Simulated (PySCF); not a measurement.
**How well does each level of theory give the band gap of rock-salt NaF?**

Reference value: 11.7 eV (measured, temperature not stated, not corrected to a static lattice, our sources range from 11.50 to 11.70; as tabulated in Koller et al. (2013), arXiv:1304.4470).

Q: Which of these levels comes closest to the reference?
(A) G0W0@Hartree–Fock (PySCF)
(B) Hartree–Fock (PySCF)
(C) PBE (PySCF)

A: A, G0W0@Hartree–Fock (PySCF)

```csv
level (code),value (eV),cell (Å³/atom),difference (eV)
PBE (PySCF),6.36 ± 0.03,12.43,-5.34
Hartree–Fock (PySCF),18.45 ± 0.07,12.43,+6.75
G0W0@Hartree–Fock (PySCF),13.98 ± 0.09,12.43,+2.28
```

Closest of the ranked levels: G0W0@Hartree–Fock (+2.28 eV). Once the reference is moved by up to 0.82 eV (a margin picked here for doubts on the reference and the settings, and for temperature and zero-point motion) and values within 0.03 eV count as equal, the farthest can be Hartree–Fock (+6.75 eV) or PBE (-5.34 eV).

Density-functional gaps are differences of (generalised) Kohn–Sham levels of a static lattice; semilocal ones lie below quasiparticle gaps as a rule. Measured gaps hold zero-point and thermal shifts unless a correction is named.  A ± on a computed value is a rough bar: the spread of its extrapolation, a floor set from checks against published values, or a statistical error. Values are at the measured cell.

Differences are worked out from the printed values.
